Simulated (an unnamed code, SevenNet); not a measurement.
**Zinc-blende AlAs, enthalpy of formation**

Reference value: -0.61 eV/atom (measured, 298 K, no zero-point or thermal correction; as tabulated in Zhang et al. (2018), doi:10.1038/s41524-018-0065-z).

What do SevenNet-l3i5, LDA, PBE, PBEsol, revPBE, RPBE, PBE-D3(BJ), PBE-D4, PBEsol-D3(BJ), rVV10, HSE06, PBE0 give, and how far is each from the reference?


```tsv
level (code)	value (eV/atom)	difference (eV/atom)
SevenNet-l3i5	-0.507	+0.103
LDA (unnamed code)	-0.470	+0.140
PBE (unnamed code)	-0.488	+0.122
PBEsol (unnamed code)	-0.435	+0.175
revPBE (unnamed code)	-0.467	+0.143
RPBE (unnamed code)	-0.463	+0.147
PBE-D3(BJ) (unnamed code)	-0.418	+0.192
PBE-D4 (unnamed code)	-0.419	+0.191
PBEsol-D3(BJ) (unnamed code)	-0.366	+0.244
rVV10 (unnamed code)	-0.497	+0.113
HSE06 (unnamed code)	-0.610	0.000
PBE0 (unnamed code)	-0.631	-0.021
```

Once the reference is moved by up to 0.030 eV/atom (a margin picked here for doubts on the reference and the settings, and for temperature and zero-point motion) and values within 0.010 eV/atom count as equal, the nearest can be HSE06 (0.000 eV/atom) or PBE0 (-0.021 eV/atom). Farthest off among them: PBEsol-D3(BJ) (+0.244 eV/atom).

The measured value isn't corrected to a static lattice, so vibrations enter the comparison. revPBE, RPBE: the reference element arsenic comes apart into widely spaced layers (46.5 and 41.3 Å3/atom, against 19.8 Å3/atom under PBEsol-D3(BJ)), so these two values aren't taken against properly bound grey arsenic. HSE06, PBE0: exact exchange on metals is sensitive to the k mesh and can open a false gap. HSE06: the run warned that the count of filled bands differs between k points. Each level is taken at its own relaxed cell. Cutoffs and k meshes differ between the levels. The unnamed code's density-functional and Hartree–Fock values are scalar-relativistic unless marked +SOC, with PAW data made under PBE.

Machine-learned potentials (SevenNet-l3i5) are trained on DFT data: a solid inside that data is no test of them.

Differences are worked out from the printed values.

The unnamed code is a first-principles code.
